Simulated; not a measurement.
# AlS (doublet): correlated methods under varied settings at distance Al1–S2 = 3.740 Å, part 2 of 2

Gaussian basis; the settings change from run to run. Earlier steps stand in the parts before.

## Step 4: BCCD(T) on ROHF/6-31G

The input, in.yaml:

```yaml
crystal:
  periodic: [false, false, false]
  atoms:
    - {symbol: Al, position_ang: [0.000000, 0.000000, 0.000000]}
    - {symbol: S, position_ang: [0.000000, 0.000000, 3.740000]}
basis:
  gaussian: {orbitals: 6-31G, fitting: {mean_field: def2-universal-jkfit}}
magnetization: {spin_polarized: false, initial_magnetization: 1}
correlation: {method: bccd_t, electrons: all, diis_vectors: 1}
output: {forces: true}
```

Launch:

```bash
> dft run in.yaml --threads 1 --pin off --events-out ev --progress --plain --max-ram 2393MiB
```

What it wrote, shortened:

```text
Functional definition: HF
  name "HF"
  cite "Fock, Z. Phys. 61, 126 (1930) doi:10.1007/BF01340294"
  parent pbe
[...]
256 factors; integrals over basis functions are off by at most 9.5e-4 eV
[...]
mean field -17396.79392524 eV, -639.3203847820 hartree, gradient 1.2e-6 eV, S^2 0.750000; 20 other end points of the search recorded, 0 dependent functions left out
[...]
determinant -17396.79392524 eV, -639.3203847820 hartree, with singles and doubles -17399.35198976 eV, -639.4143919193 hartree
determinant -17396.16233560 eV, -639.2971742911 hartree, with singles and doubles -17398.62493688 eV, -639.3876732187 hartree
determinant -17394.73894857 eV, -639.2448657824 hartree, with singles and doubles -17396.96141583 eV, -639.3265399479 hartree
determinant -17394.69126547 eV, -639.2431134609 hartree, with singles and doubles -17396.90654293 eV, -639.3245234057 hartree
[...]
determinant -17396.34626202 eV, -639.3039334622 hartree, with singles and doubles -17399.36404162 eV, -639.4148348168 hartree
determinant -17396.79392524 eV, -639.3203847820 hartree, with singles and doubles -17399.36298717 eV, -639.4147960665 hartree
unrestricted determinant -17397.21769773 eV, -639.3359581339 hartree, S^2 1.4685
reference -17396.79392524 eV, -639.3203847820 hartree; 15, 14 occupied and 11, 12 virtual orbitals, 256 factors
second order -1.87942290 eV of doubles, -0.00653380 eV of singles
cycle   1  -2.55211098 eV  change    1.7e-2 eV  update   4.9e-2
[...]
cycle  23  -2.55321048 eV  change   -4.0e-8 eV  update   2.9e-7
perturbative correction -0.08999256 eV, -0.0033071655 hartree
[...]
Total energy: -17399.43712828 eV, -639.4175207022 hartree
Atom 0 at     0.000000     0.000000     0.000000 Å, force    -0.000000    -0.000000     1.235153 eV/Å
Atom 1 at     0.000000     0.000000     3.740000 Å, force     0.000000     0.000000    -1.235153 eV/Å
Dipole moment:     0.000000     0.000000    -1.540898 e Å
```

It took 13 s on 1 thread of INTEL XEON PLATINUM 8581C at 2.10GHz, shared host.

From the report: correlation -2.6432 eV; largest double amplitude 0.17.

## Step 5: CCSD(T) on ROHF/aug-cc-pVDZ

The input, in.yaml:

```yaml
crystal:
  periodic: [false, false, false]
  atoms:
    - {symbol: Al, position_ang: [0.000000, 0.000000, 0.000000]}
    - {symbol: S, position_ang: [0.000000, 0.000000, 3.740000]}
basis:
  gaussian: {orbitals: aug-cc-pVDZ}
magnetization: {spin_polarized: false, initial_magnetization: 1}
correlation: {method: ccsd_t, electrons: valence, diis_vectors: 1}
```

Launched as before.

What it wrote, shortened:

```text
Functional definition: HF
  name "HF"
  cite "Fock, Z. Phys. 61, 126 (1930) doi:10.1007/BF01340294"
  parent pbe
[...]
553 factors; integrals over basis functions are off by at most 5.3e-4 eV
[...]
mean field -17398.08534000 eV, -639.3678433992 hartree, gradient 3.5e-6 eV, S^2 0.750000; 17 other end points of the search recorded, 0 dependent functions left out
[...]
determinant -17398.08534000 eV, -639.3678433992 hartree, with singles and doubles -17403.31424885 eV, -639.5600022550 hartree
determinant -17397.51248033 eV, -639.3467911946 hartree, with singles and doubles -17402.65800271 eV, -639.5358856543 hartree
determinant -17395.84398364 eV, -639.2854750721 hartree, with singles and doubles -17400.98669262 eV, -639.4744661415 hartree
determinant -17395.79024635 eV, -639.2835002634 hartree, with singles and doubles -17400.93934801 eV, -639.4727262589 hartree
[...]
determinant -17397.56757042 eV, -639.3488157180 hartree, with singles and doubles -17403.31751653 eV, -639.5601223403 hartree
determinant -17397.56757042 eV, -639.3488157180 hartree, with singles and doubles -17403.32124061 eV, -639.5602591975 hartree
determinant -17398.08534000 eV, -639.3678433992 hartree, with singles and doubles -17403.32107925 eV, -639.5602532678 hartree
unrestricted determinant -17398.51089285 eV, -639.3834821781 hartree, S^2 1.4854
10 core orbitals not correlated: weight in the atoms' cores, before any rotation towards them, 1.000 or more for the frozen orbitals, at most 0.000 for the correlated occupied ones
reference -17398.08534000 eV, -639.3678433992 hartree; 5, 4 occupied and 39, 40 virtual orbitals, 553 factors
second order -4.29460158 eV of doubles, -0.07448688 eV of singles
cycle   1  -5.23573570 eV  change    3.6e-6 eV  update   4.5e-6
perturbative correction -0.23720756 eV, -0.0087172171 hartree
Total energy: -17403.55828326 eV, -639.5689703544 hartree
```

Run time: 15 s. Hardware: 1 thread of INTEL XEON PLATINUM 8581C at 2.10GHz, shared host.

From the report: correlation -5.4729 eV; T1 0.052; largest double amplitude 0.10.

## Step 6: CCSDT(Q) on ROHF/6-31G

The input, in.yaml:

```yaml
crystal:
  periodic: [false, false, false]
  atoms:
    - {symbol: Al, position_ang: [0.000000, 0.000000, 0.000000]}
    - {symbol: S, position_ang: [0.000000, 0.000000, 3.740000]}
basis:
  gaussian: {orbitals: 6-31G}
magnetization: {spin_polarized: false, initial_magnetization: 1}
correlation: {method: ccsdt_q, electrons: all}
scf: {lower_state_search: light}
```

The command is unchanged.

What it wrote, shortened:

```text
Functional definition: HF
  name "HF"
  cite "Fock, Z. Phys. 61, 126 (1930) doi:10.1007/BF01340294"
  parent pbe
[...]
487 factors; integrals over basis functions are off by at most 6.7e-8 eV
[...]
mean field -17396.79371569 eV, -639.3203770813 hartree, gradient 2.2e-6 eV, S^2 0.750000; 19 other end points of the search recorded, 0 dependent functions left out
[...]
determinant -17396.79371569 eV, -639.3203770813 hartree, with singles and doubles -17399.35196311 eV, -639.4143909400 hartree
determinant -17396.16219635 eV, -639.2971691737 hartree, with singles and doubles -17398.62494083 eV, -639.3876733640 hartree
determinant -17394.73938355 eV, -639.2448817677 hartree, with singles and doubles -17396.96189574 eV, -639.3265575843 hartree
determinant -17394.69159088 eV, -639.2431254196 hartree, with singles and doubles -17396.90695826 eV, -639.3245386689 hartree
[...]
determinant -17393.74898176 eV, -639.2084851730 hartree, with singles and doubles -17396.21577551 eV, -639.2991381715 hartree
determinant -17396.34583767 eV, -639.3039178675 hartree, with singles and doubles -17399.36071688 eV, -639.4147126352 hartree
determinant -17396.34583767 eV, -639.3039178675 hartree, with singles and doubles -17399.36402989 eV, -639.4148343861 hartree
determinant -17396.79371569 eV, -639.3203770813 hartree, with singles and doubles -17399.36296472 eV, -639.4147952417 hartree
unrestricted determinant -17397.21783941 eV, -639.3359633406 hartree, S^2 1.4687
reference -17396.79371569 eV, -639.3203770813 hartree; 15, 14 occupied and 11, 12 virtual orbitals, 487 factors
second order -1.87963922 eV of doubles, -0.00653321 eV of singles
cycle   1  -2.20895035 eV  change   -3.2e-1 eV  update   1.3e-1
[...]
cycle  34  -2.68669963 eV  change    1.5e-6 eV  update   3.1e-6
perturbative correction -0.01639436 eV, -0.0006024818 hartree
Total energy: -17399.49680969 eV, -639.4197139535 hartree
```

Wall time 45 s (1 thread of INTEL XEON PLATINUM 8581C at 2.10GHz, shared host); peak memory 1.2 GiB.

From the report: correlation -2.7031 eV; T1 0.036; largest double amplitude 0.21.

## Step 7: CCSD(T) on UHF/def2-SVPD

The input, in.yaml:

```yaml
crystal:
  periodic: [false, false, false]
  atoms:
    - {symbol: Al, position_ang: [0.000000, 0.000000, 0.000000]}
    - {symbol: S, position_ang: [0.000000, 0.000000, 3.740000]}
basis:
  gaussian: {orbitals: def2-SVPD, point_charges: [{charge: 1.00, position_ang: [2.658, 0.304, -0.257]}]}
magnetization: {spin_polarized: true, initial_magnetization: 1}
correlation: {method: ccsd_t, electrons: all, diis_vectors: 2}
```

Same command.

What it wrote, shortened:

```text
Functional definition: HF
  name "HF"
  cite "Fock, Z. Phys. 61, 126 (1930) doi:10.1007/BF01340294"
  parent pbe
[...]
457 factors; integrals over basis functions are off by at most 4.2e-4 eV
[...]
mean field -17395.14255884 eV, -639.2596981862 hartree, gradient 2.0e-6 eV, S^2 1.784104; 23 other end points of the search recorded, 0 dependent functions left out
determinant -17395.14255884 eV, -639.2596981862 hartree, with singles and doubles -17399.72488754 eV, -639.4280956601 hartree
determinant -17394.90030372 eV, -639.2507954747 hartree, with singles and doubles -17399.48825806 eV, -639.4193996871 hartree
determinant -17394.89218011 eV, -639.2504969377 hartree, with singles and doubles -17399.47878139 eV, -639.4190514259 hartree
determinant -17394.61788999 eV, -639.2404169616 hartree, with singles and doubles -17399.18876454 eV, -639.4083935032 hartree
[...]
determinant -17395.14255884 eV, -639.2596981862 hartree, with singles and doubles -17399.72060253 eV, -639.4279381888 hartree
determinant -17394.90030372 eV, -639.2507954747 hartree, with singles and doubles -17399.48393749 eV, -639.4192409088 hartree
determinant -17394.89218011 eV, -639.2504969377 hartree, with singles and doubles -17399.47466937 eV, -639.4189003117 hartree
determinant -17394.61788999 eV, -639.2404169616 hartree, with singles and doubles -17399.22898026 eV, -639.4098714037 hartree
determinant -17394.60743930 eV, -639.2400329060 hartree, with singles and doubles -17399.21298198 eV, -639.4092834776 hartree
reference -17395.14255884 eV, -639.2596981862 hartree; 15, 14 occupied and 36, 37 virtual orbitals, 457 factors
second order -3.68952297 eV of doubles, -0.00000000 eV of singles
cycle   1  -4.57804392 eV  change   -2.3e-7 eV  update   5.5e-6
perturbative correction -0.09563196 eV, -0.0035144098 hartree
Total energy: -17399.81623472 eV, -639.4314526070 hartree
```

Run time: 66 s. Hardware: 1 thread of INTEL XEON PLATINUM 8581C at 2.10GHz, shared host; peak memory 0.29 GiB.

From the report: ⟨S²⟩ of the determinant 1.784 (pure doublet: 0.75); correlation -4.6737 eV; T1 0.012; largest double amplitude 0.07. The determinant is far from a pure spin state, so its energy mixes those of several spin states (harmless only where they are near-degenerate, as at dissociation).

## Step 8: The runs in one table

 † marks a result that the program doubts.

```csv
level,correlated,functions,energy (eV),time
"MRCISD+Q(5,4)/6-31G (excited root 3 of an average) †",outside noble gas,26,-17397.7248,5.5 s
BCCD(T) on ROHF/def2-SVPD (beside a point charge),valence,51,-17398.5786,17 s
BCCD(T) on ROHF/6-31G,all,26,-17399.4371,13 s
CCSD(T) on ROHF/aug-cc-pVDZ,valence,54,-17403.5583,15 s
CCSDT(Q) on ROHF/6-31G,all,26,-17399.4968,45 s
CCSD(T) on UHF/def2-SVPD (beside a point charge),all,51,-17399.8162,66 s
```

## Step 9: Outcome

What follows sums up all 2 parts.

| quantity | value |
| --- | --- |
| runs | 6 |
| quickest | MRCISD+Q(5,4)/6-31G (excited root 3 of an average) †, 5.5 s |
| slowest | CCSD(T) on UHF/def2-SVPD (beside a point charge), 66 s |

Total energies in different bases, with other cores or another treatment of relativity can't be set against each other. CCSD(T) on UHF/def2-SVPD (beside a point charge) took 12 times as long as MRCISD+Q(5,4)/6-31G (excited root 3 of an average) †; the jobs differ in more than the method.

Hardware used for the timed runs behind this: one thread of Intel Xeon Platinum 8581C. The machines were shared, and the program was a development build.
